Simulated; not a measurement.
EuO:
```yaml
crystal:
  lattice:
    - [0.00000, 2.48406, 2.48406]
    - [2.48406, 0.00000, 2.48406]
    - [2.48406, 2.48406, 0.00000]
  atoms:
    - { symbol: O, position: [0.00000, 0.00000, 0.00000], spin: -0.1 }
    - { symbol: Eu, position: [0.50000, 0.50000, 0.50000], spin: 7.0 }
```

Relaxed with PBEsol. Special points in fractions of this cell's reciprocal vectors: Γ (0.000, 0.000, 0.000); X (0.500, 0.000, 0.500); U (0.625, 0.250, 0.625); K (0.375, 0.375, 0.750); L (0.500, 0.500, 0.500); W (0.500, 0.250, 0.750).

Problem. List the band energies nearest the Fermi level at these points for plane-wave PAW PBEsol.

Solution. In eV from the Fermi level; about four levels below and three above (degenerate sets whole), none deeper than 8.9 eV; … stands for higher levels left out; points with the same levels are listed once.

```csv
k,below,above
Γ ↑,-0.76 -0.26 -0.26 -0.26,0.08 0.12 0.12 0.12
X ↑,-0.41 -0.41 -0.32 -0.01 -0.01,3.96 6.18 …
U ↑,-0.41 -0.38 -0.31 -0.18,0.74 4.08 5.02
L ↑,-0.31 -0.31 -0.29 -0.25,2.46 4.72 4.72
W ↑,-0.44 -0.44 -0.32 -0.31 -0.29,1.98 1.98 4.80
Γ ↓,-4.02 -4.02 -4.02,1.14 2.70 2.70 2.70
X ↓,-3.85 -3.85 -3.77 -0.62,3.97 4.03 4.18 4.18
U ↓,-4.81 -4.50 -3.92,1.00 3.59 3.95
L ↓,-6.22 -5.30 -5.30,3.25 3.50 3.90 3.90
W ↓,-5.24 -3.97 -3.97,2.21 2.21 4.10 4.10
```

Space group Fm-3m (rock salt). The PBEsol relaxation kept the symmetry of its start. Spin order of the final state: ferromagnetic, chosen from 3 collinear starts compared on coarse meshes (ties went to the first, and starts can fall back to one state), not a proven ground state. Textbook magnetic order: ferromagnetic. Caveat: open 4f shells can settle in a state that is not the lowest. No Hubbard U is applied. The measured gap is 1.12 eV (compiled measured gap; kind and temperature not stated; temperature not stated; sources disagree; as given in Manish Kothakonda, Aaron D. Kaplan, Eric B. Isaacs et al., ACS Materials Au (2022), arXiv:2208.02841), which this level misses. Spin–orbit coupling is left out wherever it is not named.

Potentials: the later of the program's two PAW sets.
